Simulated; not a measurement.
# AlBCl (doublet): the correlation ladder, cc-pVDZ, part 2 of 2

Gaussian basis; cc-pVDZ, core rule «outside noble gas», up to 11 orbitals frozen. The steps go on from the part before.

### 7 CCSDT(Q) on ROHF

File in.yaml:

```yaml
crystal:
  periodic: [false, false, false]
  atoms:
    - {symbol: Al, position_ang: [0.000000, 0.000000, 1.853400]}
    - {symbol: B, position_ang: [0.000000, 0.000000, -0.076600]}
    - {symbol: Cl, position_ang: [0.000000, 0.000000, -1.776800]}
basis:
  gaussian: {orbitals: cc-pVDZ}
magnetization: {spin_polarized: false, initial_magnetization: 1}
correlation: {method: ccsdt_q, electrons: outside_noble_gas}
```

Started as:

```sh
dft run in.yaml --threads 1 --pin off --events-out ev --progress --plain --max-ram 2393MiB
```

Output:

```text
Functional definition: HF
  name "HF"
  cite "Fock, Z. Phys. 61, 126 (1930) doi:10.1007/BF01340294"
  parent pbe
  exchange = exact_x
  correlation = 0
916 factors; integrals over basis functions are off by at most 1.8e-7 eV
mean field evaluation 1: about -19755.5189 eV, gradient 1.0e1 eV
mean field evaluation 2: about -19755.5466 eV, gradient 1.0e1 eV
mean field evaluation 4: about -19756.3401 eV, gradient 2.1e0 eV
mean field evaluation 8: about -19756.3922 eV, gradient 1.5e-1 eV
mean field evaluation 16: about -19755.5187 eV, gradient 1.0e1 eV
mean field evaluation 32: about -19752.1946 eV, gradient 2.8e-1 eV
mean field evaluation 64: about -19755.0053 eV, gradient 1.0e-6 eV
mean field evaluation 96: about -19754.2939 eV, gradient 5.4e0 eV
mean field evaluation 128: about -19748.6637 eV, gradient 2.7e-2 eV
mean field evaluation 160: about -19756.3927 eV, gradient 1.3e-2 eV
mean field evaluation 192: about -19754.8855 eV, gradient 3.2e0 eV
mean field evaluation 224: about -19753.8737 eV, gradient 9.6e0 eV
mean field evaluation 256: about -19755.0048 eV, gradient 1.7e-1 eV
mean field evaluation 288: about -19751.9693 eV, gradient 4.0e-4 eV
mean field evaluation 320: about -19755.0051 eV, gradient 1.0e-1 eV
mean field evaluation 352: about -19751.9693 eV, gradient 1.3e-2 eV
mean field -19756.39266680 eV, -726.0340391409 hartree, gradient 1.1e-6 eV, S^2 0.750000; 7 other end points of the search recorded, 0 dependent functions left out
mean field evaluation 384: about -19756.6400 eV, gradient 6.6e-3 eV
mean field evaluation 416: about -19756.6400 eV, gradient 2.8e-6 eV
mean field evaluation 448: about -19756.4137 eV, gradient 6.0e-1 eV
mean field evaluation 480: about -19756.1657 eV, gradient 2.5e0 eV
mean field evaluation 512: about -19756.6217 eV, gradient 3.1e-1 eV
mean field evaluation 544: about -19756.5597 eV, gradient 3.1e-4 eV
determinant -19756.39266680 eV, -726.0340391409 hartree, with singles and doubles -19763.93548202 eV, -726.3112324877 hartree
determinant -19755.00525493 eV, -725.9830526951 hartree, with singles and doubles -19762.60455755 eV, -726.2623219156 hartree
determinant -19752.19852840 eV, -725.8799073977 hartree, with singles and doubles -19760.25358692 eV, -726.1759253385 hartree
determinant -19756.37187250 eV, -726.0332749644 hartree, with singles and doubles -19763.93567404 eV, -726.3112395440 hartree
determinant -19756.37187250 eV, -726.0332749644 hartree, with singles and doubles -19763.93573761 eV, -726.3112418803 hartree
determinant -19756.39266680 eV, -726.0340391409 hartree, with singles and doubles -19763.93558516 eV, -726.3112362780 hartree
unrestricted determinant -19756.64004777 eV, -726.0431302240 hartree, S^2 1.3334
11 core orbitals not correlated: weight in the atoms' cores, before any rotation towards them, 1.000 or more for the frozen orbitals, at most 0.000 for the correlated occupied ones
reference -19756.39266680 eV, -726.0340391409 hartree; 7, 6 occupied and 32, 33 virtual orbitals, 916 factors
second order -6.47399961 eV of doubles, -0.04658219 eV of singles
cycle   1  -7.17996743 eV  change   -6.6e-1 eV  update   1.0e-1
cycle   2  -7.60714954 eV  change   -4.3e-1 eV  update   4.9e-2
cycle   3  -7.82793672 eV  change   -2.2e-1 eV  update   3.2e-2
cycle   4  -7.80790668 eV  change    2.0e-2 eV  update   1.1e-2
cycle   5  -7.81310699 eV  change   -5.2e-3 eV  update   6.7e-3
cycle   6  -7.82006144 eV  change   -7.0e-3 eV  update   3.6e-3
cycle   7  -7.81976258 eV  change    3.0e-4 eV  update   2.2e-3
cycle   8  -7.81920279 eV  change    5.6e-4 eV  update   1.1e-3
cycle   9  -7.82014448 eV  change   -9.4e-4 eV  update   6.8e-4
cycle  10  -7.82007964 eV  change    6.5e-5 eV  update   3.3e-4
cycle  11  -7.82021017 eV  change   -1.3e-4 eV  update   1.8e-4
cycle  12  -7.82017353 eV  change    3.7e-5 eV  update   9.8e-5
cycle  13  -7.82012229 eV  change    5.1e-5 eV  update   4.2e-5
cycle  14  -7.82013759 eV  change   -1.5e-5 eV  update   2.0e-5
cycle  15  -7.82015212 eV  change   -1.5e-5 eV  update   1.1e-5
cycle  16  -7.82015713 eV  change   -5.0e-6 eV  update   4.8e-6
cycle  17  -7.82016040 eV  change   -3.3e-6 eV  update   2.5e-6
cycle  18  -7.82015989 eV  change    5.1e-7 eV  update   1.4e-6
perturbative correction -0.01610235 eV, -0.0005917505 hartree
Total energy: -19764.22892904 eV, -726.3220164666 hartree
```

It took 2.6 min on 1 thread of AMD EPYC, shared host; peak memory 0.59 GiB.

From the report: correlation -7.8363 eV; T1 0.023; largest double amplitude 0.11.

### 8 CCSDT(Q) on UHF

Edit in.yaml of step 7 so:

```diff
@@ -8,3 +8,3 @@
   gaussian: {orbitals: cc-pVDZ}
-magnetization: {spin_polarized: false, initial_magnetization: 1}
+magnetization: {spin_polarized: true, initial_magnetization: 1}
 correlation: {method: ccsdt_q, electrons: outside_noble_gas}
```

Launched as before.

Output:

```text
Functional definition: HF
  name "HF"
  cite "Fock, Z. Phys. 61, 126 (1930) doi:10.1007/BF01340294"
  parent pbe
  exchange = exact_x
  correlation = 0
916 factors; integrals over basis functions are off by at most 1.8e-7 eV
mean field evaluation 1: about -19755.5405 eV, gradient 7.6e0 eV
mean field evaluation 2: about -19755.5691 eV, gradient 7.6e0 eV
mean field evaluation 4: about -19756.4012 eV, gradient 1.6e0 eV
mean field evaluation 8: about -19756.4703 eV, gradient 2.8e-1 eV
mean field evaluation 16: about -19756.5479 eV, gradient 4.7e-1 eV
mean field evaluation 32: about -19755.5796 eV, gradient 7.9e0 eV
mean field evaluation 64: about -19756.4736 eV, gradient 9.8e-2 eV
mean field evaluation 96: about -19756.4741 eV, gradient 3.5e-2 eV
mean field evaluation 128: about -19755.9617 eV, gradient 2.9e-2 eV
mean field evaluation 160: about -19756.4656 eV, gradient 1.7e0 eV
mean field evaluation 192: about -19756.4741 eV, gradient 8.4e-3 eV
mean field evaluation 224: about -19755.8541 eV, gradient 1.5e0 eV
mean field evaluation 256: about -19755.7164 eV, gradient 5.2e0 eV
mean field evaluation 288: about -19756.4450 eV, gradient 3.5e-1 eV
mean field evaluation 320: about -19754.1909 eV, gradient 7.0e0 eV
mean field evaluation 352: about -19754.9872 eV, gradient 2.3e-1 eV
mean field evaluation 384: about -19755.0101 eV, gradient 2.2e-1 eV
mean field evaluation 416: about -19755.9618 eV, gradient 1.9e-2 eV
mean field evaluation 448: about -19755.8451 eV, gradient 9.8e-1 eV
mean field evaluation 480: about -19755.8709 eV, gradient 1.0e-1 eV
mean field evaluation 512: about -19755.9773 eV, gradient 7.8e-1 eV
mean field evaluation 544: about -19755.2304 eV, gradient 8.4e-1 eV
mean field evaluation 576: about -19754.9928 eV, gradient 2.2e-1 eV
mean field evaluation 608: about -19754.9895 eV, gradient 1.7e-1 eV
mean field evaluation 640: about -19754.9967 eV, gradient 1.8e-1 eV
mean field evaluation 672: about -19756.6399 eV, gradient 3.3e-2 eV
mean field evaluation 704: about -19753.8057 eV, gradient 8.1e0 eV
mean field evaluation 736: about -19755.9618 eV, gradient 2.5e-3 eV
mean field evaluation 768: about -19755.8707 eV, gradient 9.2e-2 eV
mean field evaluation 800: about -19754.9780 eV, gradient 2.3e-1 eV
mean field evaluation 832: about -19755.0037 eV, gradient 2.3e-1 eV
mean field evaluation 864: about -19755.8710 eV, gradient 2.3e-6 eV
mean field -19756.64004777 eV, -726.0431302240 hartree, gradient 4.2e-6 eV, S^2 1.333407; 19 other end points of the search recorded, 0 dependent functions left out
determinant -19756.64004777 eV, -726.0431302240 hartree, with singles and doubles -19763.84513531 eV, -726.3079123073 hartree
determinant -19755.96182020 eV, -726.0182058205 hartree, with singles and doubles -19763.09840934 eV, -726.2804706341 hartree
determinant -19755.95726163 eV, -726.0180382960 hartree, with singles and doubles -19763.13245138 eV, -726.2817216559 hartree
determinant -19755.87099057 eV, -726.0148678930 hartree, with singles and doubles -19763.05078154 eV, -726.2787203446 hartree
determinant -19755.28050185 eV, -725.9931678329 hartree, with singles and doubles -19762.69649509 eV, -726.2657005578 hartree
determinant -19756.47414958 eV, -726.0370335778 hartree, with singles and doubles -19763.93744315 eV, -726.3113045577 hartree
11 core orbitals not correlated: weight in the atoms' cores, before any rotation towards them, 1.000 or more for the frozen orbitals, at most 0.000 for the correlated occupied ones
reference -19756.64004777 eV, -726.0431302240 hartree; 7, 6 occupied and 32, 33 virtual orbitals, 916 factors
second order -6.13959722 eV of doubles, -0.00000000 eV of singles
cycle   1  -6.74738988 eV  change   -6.1e-1 eV  update   1.0e-1
cycle   2  -7.16012196 eV  change   -4.1e-1 eV  update   5.8e-2
cycle   3  -7.43795535 eV  change   -2.8e-1 eV  update   4.3e-2
cycle   4  -7.43475304 eV  change    3.2e-3 eV  update   2.6e-2
cycle   5  -7.46359257 eV  change   -2.9e-2 eV  update   1.9e-2
cycle   6  -7.50513835 eV  change   -4.2e-2 eV  update   1.4e-2
cycle   7  -7.51819935 eV  change   -1.3e-2 eV  update   1.1e-2
cycle   8  -7.52622880 eV  change   -8.0e-3 eV  update   8.6e-3
cycle   9  -7.54132737 eV  change   -1.5e-2 eV  update   6.9e-3
cycle  10  -7.54467733 eV  change   -3.3e-3 eV  update   5.7e-3
cycle  11  -7.55215224 eV  change   -7.5e-3 eV  update   4.8e-3
cycle  12  -7.55483813 eV  change   -2.7e-3 eV  update   4.2e-3
cycle  13  -7.55661518 eV  change   -1.8e-3 eV  update   3.7e-3
cycle  14  -7.56157885 eV  change   -5.0e-3 eV  update   3.3e-3
cycle  15  -7.56332118 eV  change   -1.7e-3 eV  update   2.8e-3
cycle  16  -7.56511076 eV  change   -1.8e-3 eV  update   2.5e-3
cycle  17  -7.56608636 eV  change   -9.8e-4 eV  update   2.0e-3
cycle  18  -7.56597901 eV  change    1.1e-4 eV  update   1.5e-3
cycle  19  -7.56603393 eV  change   -5.5e-5 eV  update   1.1e-3
cycle  20  -7.56662266 eV  change   -5.9e-4 eV  update   8.6e-4
cycle  21  -7.56718054 eV  change   -5.6e-4 eV  update   7.3e-4
cycle  22  -7.56813944 eV  change   -9.6e-4 eV  update   5.5e-4
cycle  23  -7.56903051 eV  change   -8.9e-4 eV  update   4.4e-4
cycle  24  -7.56931434 eV  change   -2.8e-4 eV  update   3.0e-4
cycle  25  -7.56954982 eV  change   -2.4e-4 eV  update   2.2e-4
cycle  26  -7.56964391 eV  change   -9.4e-5 eV  update   1.7e-4
cycle  27  -7.56964170 eV  change    2.2e-6 eV  update   1.3e-4
cycle  28  -7.56970499 eV  change   -6.3e-5 eV  update   1.1e-4
cycle  29  -7.56976880 eV  change   -6.4e-5 eV  update   9.2e-5
cycle  30  -7.56983680 eV  change   -6.8e-5 eV  update   8.0e-5
cycle  31  -7.56990865 eV  change   -7.2e-5 eV  update   6.9e-5
cycle  32  -7.56994127 eV  change   -3.3e-5 eV  update   5.7e-5
cycle  33  -7.56994896 eV  change   -7.7e-6 eV  update   4.8e-5
cycle  34  -7.56997395 eV  change   -2.5e-5 eV  update   3.9e-5
cycle  35  -7.56998411 eV  change   -1.0e-5 eV  update   3.3e-5
cycle  36  -7.57000366 eV  change   -2.0e-5 eV  update   2.7e-5
cycle  37  -7.57003117 eV  change   -2.8e-5 eV  update   2.2e-5
cycle  38  -7.57003752 eV  change   -6.3e-6 eV  update   1.6e-5
cycle  39  -7.57004484 eV  change   -7.3e-6 eV  update   1.2e-5
cycle  40  -7.57005010 eV  change   -5.3e-6 eV  update   8.8e-6
cycle  41  -7.57005415 eV  change   -4.0e-6 eV  update   6.4e-6
cycle  42  -7.57006157 eV  change   -7.4e-6 eV  update   5.0e-6
cycle  43  -7.57006716 eV  change   -5.6e-6 eV  update   3.7e-6
cycle  44  -7.57006891 eV  change   -1.7e-6 eV  update   2.9e-6
cycle  45  -7.57007225 eV  change   -3.3e-6 eV  update   2.3e-6
cycle  46  -7.57007404 eV  change   -1.8e-6 eV  update   2.1e-6
cycle  47  -7.57007491 eV  change   -8.7e-7 eV  update   1.5e-6
cycle  48  -7.57007640 eV  change   -1.5e-6 eV  update   1.3e-6
cycle  49  -7.57007701 eV  change   -6.2e-7 eV  update   1.2e-6
cycle  50  -7.57007741 eV  change   -4.0e-7 eV  update   1.1e-6
cycle  51  -7.57007811 eV  change   -7.0e-7 eV  update   1.0e-6
cycle  52  -7.57007854 eV  change   -4.2e-7 eV  update   8.6e-7
cycle  53  -7.57007997 eV  change   -1.4e-6 eV  update   7.2e-7
cycle  54  -7.57008051 eV  change   -5.4e-7 eV  update   4.5e-7
perturbative correction -0.02070986 eV, -0.0007610733 hartree
Total energy: -19764.23083814 eV, -726.3220866248 hartree
```

Wall time 4.4 min (1 thread of AMD EPYC, shared host); peak memory 0.48 GiB.

From the report: ⟨S²⟩ of the determinant 1.333 (pure doublet: 0.75); correlation -7.5908 eV; T1 0.097; largest double amplitude 0.14. The determinant is far from a pure spin state, so its energy mixes those of several spin states (harmless only where they are near-degenerate, as at dissociation).

### 9 CASSCF and MRCISD+Q, 11 electrons in 11 orbitals

File in.yaml:

```yaml
crystal:
  periodic: [false, false, false]
  atoms:
    - {symbol: Al, position_ang: [0.000000, 0.000000, 1.853400]}
    - {symbol: B, position_ang: [0.000000, 0.000000, -0.076600]}
    - {symbol: Cl, position_ang: [0.000000, 0.000000, -1.776800]}
basis:
  gaussian: {orbitals: cc-pVDZ}
magnetization: {spin_polarized: false, initial_magnetization: 1}
correlation: {method: fic_mrcisd_q, electrons: outside_noble_gas, active_space: {window: {electrons: 11, orbitals: 11}, shells: [{species: Al, l: s, shell: 3}, {species: Al, l: p, shell: 3}, {species: B, l: s, shell: 2}, {species: B, l: p, shell: 2}, {species: Cl, l: p, shell: 3}]}}
```

Launched as before.

Output:

```text
Functional definition: HF
  name "HF"
  cite "Fock, Z. Phys. 61, 126 (1930) doi:10.1007/BF01340294"
  parent pbe
  exchange = exact_x
  correlation = 0
916 factors; integrals over basis functions are off by at most 1.8e-7 eV
mean field evaluation 1: about -19755.5189 eV, gradient 1.0e1 eV
mean field evaluation 2: about -19755.5466 eV, gradient 1.0e1 eV
mean field evaluation 4: about -19756.3401 eV, gradient 2.1e0 eV
mean field evaluation 8: about -19756.3922 eV, gradient 1.5e-1 eV
mean field evaluation 16: about -19744.7215 eV, gradient 2.3e1 eV
mean field evaluation 32: about -19748.4131 eV, gradient 2.2e1 eV
mean field evaluation 64: about -19755.0607 eV, gradient 8.3e-1 eV
mean field evaluation 96: about -19755.0053 eV, gradient 1.8e-3 eV
mean field -19756.39266680 eV, -726.0340391409 hartree, gradient 1.1e-6 eV, S^2 0.750000; 7 other end points of the search recorded, 0 dependent functions left out
reference -19756.39266680 eV, -726.0340391409 hartree; 18, 17 occupied and 32, 33 virtual orbitals, 916 factors
state -19758.59432196 eV, -726.1149484757 hartree
contracted CI cycle   1: correlation 0.00000000 eV, 0.0000000000 hartree, residual 1.83e1 eV
contracted CI cycle   2: correlation -4.88807639 eV, -0.1796334940 hartree, residual 3.37e0 eV
contracted CI cycle   3: correlation -5.07679472 eV, -0.1865687648 hartree, residual 8.78e-1 eV
contracted CI cycle   4: correlation -5.09010653 eV, -0.1870579649 hartree, residual 2.68e-1 eV
contracted CI cycle   5: correlation -5.09132630 eV, -0.1871027904 hartree, residual 8.96e-2 eV
contracted CI cycle   6: correlation -5.09146434 eV, -0.1871078633 hartree, residual 2.88e-2 eV
contracted CI cycle   7: correlation -5.09147822 eV, -0.1871083734 hartree, residual 8.74e-3 eV
contracted CI cycle   8: correlation -5.09147950 eV, -0.1871084205 hartree, residual 2.89e-3 eV
contracted CI cycle   9: correlation -5.09147963 eV, -0.1871084254 hartree, residual 9.45e-4 eV
state -19758.59432196 eV, -726.1149484757 hartree; corrected -19764.14675535 eV, -726.3189966392 hartree
Total energy: -19764.14675535 eV, -726.3189966392 hartree
Checks for a lower state left out: starts, orbital_swaps
```

Wall time 92 s (1 thread of AMD EPYC, shared host); peak memory 0.96 GiB.

From the report: 53,336 determinants; active occupations 1.99, 1.98, 1.98, 1.97, 1.88, 1.00, 0.08, 0.04, 0.03, 0.02, 0.02.

### 10 CASSCF and NEVPT2, 11 electrons in 11 orbitals

File in.yaml:

```yaml
crystal:
  periodic: [false, false, false]
  atoms:
    - {symbol: Al, position_ang: [0.000000, 0.000000, 1.853400]}
    - {symbol: B, position_ang: [0.000000, 0.000000, -0.076600]}
    - {symbol: Cl, position_ang: [0.000000, 0.000000, -1.776800]}
basis:
  gaussian: {orbitals: cc-pVDZ}
magnetization: {spin_polarized: false, initial_magnetization: 1}
correlation: {method: sc_nevpt2, electrons: outside_noble_gas, active_space: {window: {electrons: 11, orbitals: 11}, shells: [{species: Al, l: s, shell: 3}, {species: Al, l: p, shell: 3}, {species: B, l: s, shell: 2}, {species: B, l: p, shell: 2}, {species: Cl, l: p, shell: 3}]}}
```

Same command.

Output:

```text
Functional definition: HF
  name "HF"
  cite "Fock, Z. Phys. 61, 126 (1930) doi:10.1007/BF01340294"
  parent pbe
  exchange = exact_x
  correlation = 0
916 factors; integrals over basis functions are off by at most 1.8e-7 eV
mean field evaluation 1: about -19755.5189 eV, gradient 1.0e1 eV
mean field evaluation 2: about -19755.5466 eV, gradient 1.0e1 eV
mean field evaluation 4: about -19756.3401 eV, gradient 2.1e0 eV
mean field evaluation 8: about -19756.3922 eV, gradient 1.5e-1 eV
mean field evaluation 16: about -19744.7215 eV, gradient 2.3e1 eV
mean field evaluation 32: about -19748.4131 eV, gradient 2.2e1 eV
mean field evaluation 64: about -19755.0607 eV, gradient 8.3e-1 eV
mean field evaluation 96: about -19755.0053 eV, gradient 1.8e-3 eV
mean field -19756.39266680 eV, -726.0340391409 hartree, gradient 1.1e-6 eV, S^2 0.750000; 7 other end points of the search recorded, 0 dependent functions left out
reference -19756.39266680 eV, -726.0340391409 hartree; 18, 17 occupied and 32, 33 virtual orbitals, 916 factors
state -19758.59432196 eV, -726.1149484757 hartree
state -19758.59432196 eV, -726.1149484757 hartree; corrected -19763.02609948 eV, -726.2778132955 hartree
Total energy: -19763.02609948 eV, -726.2778132955 hartree
Checks for a lower state left out: starts, orbital_swaps
```

It took 71 s on 1 thread of AMD EPYC, shared host.

From the report: 53,336 determinants; active occupations 1.99, 1.98, 1.98, 1.97, 1.88, 1.00, 0.08, 0.04, 0.03, 0.02, 0.02.

### 11 How many determinants matter

Natural occupations of the CASSCF valence state about the gap (report; correlated orbitals 2 to 11): 1.983, 1.981, 1.974, 1.875, 1.003, 0.084, 0.043, 0.026, 0.022, 0.016. The count of effectively unpaired electrons, Σ n²(2 − n)², is 1.10; a single determinant of this spin has 1.

### 12 Misses and costs

The yardstick is UCCSDT(Q), where the cluster series has nearly closed. Rows without a time come out of other runs: HF, MP2 and CCSD of CCSD(T), CCSDT of CCSDT(Q), CASSCF and MRCISD of the multireference runs. The times of RCCSD(T), UCCSD(T) include forces.

Differences are taken before rounding.

| method | energy from the lowest RHF (kcal/mol) | from UCCSDT(Q) (kcal/mol) | time |
| --- | --- | --- | --- |
| RHF | 0.00 | +180.75 |  |
| UHF | -5.70 | +175.05 |  |
| RMP2 | -150.37 | +30.39 |  |
| UMP2 | -147.29 | +33.47 |  |
| CISD | -155.40 | +25.36 | 22 s |
| RCCSD | -173.94 | +6.81 |  |
| UCCSD | -173.50 | +7.25 |  |
| RCCSD(T) | -179.48 | +1.28 | 54 s |
| UCCSD(T) | -179.15 | +1.61 | 96 s |
| BCCD(T) | -179.55 | +1.20 | 41 s |
| RCCSDT | -180.34 | +0.42 |  |
| UCCSDT | -180.28 | +0.48 |  |
| RCCSDT(Q) | -180.71 | +0.04 | 2.6 min |
| UCCSDT(Q) | -180.75 | 0 | 4.4 min |
| CASSCF valence | -50.77 | +129.98 |  |
| NEVPT2 valence | -152.97 | +27.78 | 71 s |
| MRCISD valence | -168.18 | +12.57 |  |
| MRCISD+Q valence | -178.81 | +1.94 | 92 s |

Among the levels timed on like hardware and quicker than the yardstick, those that no quicker one beats, quickest first: CISD (22 s, +25.36 kcal/mol); BCCD(T) (41 s, +1.20 kcal/mol); RCCSDT(Q) (2.6 min, +0.04 kcal/mol).

The program flags UCCSD(T) as in doubt (see the logs), so those rows may rest on another solution; read them beside their warnings.

### 13 Outcome

The summary covers parts 1 to 2.

| quantity | value |
| --- | --- |
| UCCSDT(Q) below the RHF energy | -7.8382 eV |
| RMP2 from UCCSDT(Q) | +30.39 kcal/mol |
| UMP2 from UCCSDT(Q) | +33.47 kcal/mol |
| RCCSD from UCCSDT(Q) | +6.81 kcal/mol |
| RCCSD(T) from UCCSDT(Q) | +1.28 kcal/mol |
| UCCSD(T) from UCCSDT(Q) | +1.61 kcal/mol |
| RCCSDT(Q) from UCCSDT(Q) | +0.04 kcal/mol |
| NEVPT2 valence from UCCSDT(Q) | +27.78 kcal/mol |
| MRCISD+Q valence from UCCSDT(Q) | +1.94 kcal/mol |
| levels within 1 kcal/mol (43 meV) | RCCSDT, UCCSDT, RCCSDT(Q) |
| T1 diagnostic | 0.021 |
| effectively unpaired electrons | 1.10 |

In words: RCCSD(T) misses by +1.28 kcal/mol, 0.7 % of the correlation energy. One determinant dominates. Of the multireference levels listed MRCISD+Q valence comes nearest in total energy (+1.94 kcal/mol), which doesn't show that its space is the better one. These misses are within one basis, not against nature; the frozen cores of restricted and unrestricted runs differ, which can shift their rows.

RCCSDT(Q) reaches 0.04 kcal/mol from the reference in 2.6 min, where UCCSDT(Q) took 4.4 min; the quickest level in the cost chart, CISD, takes 22 s and misses by 25.36 kcal/mol.
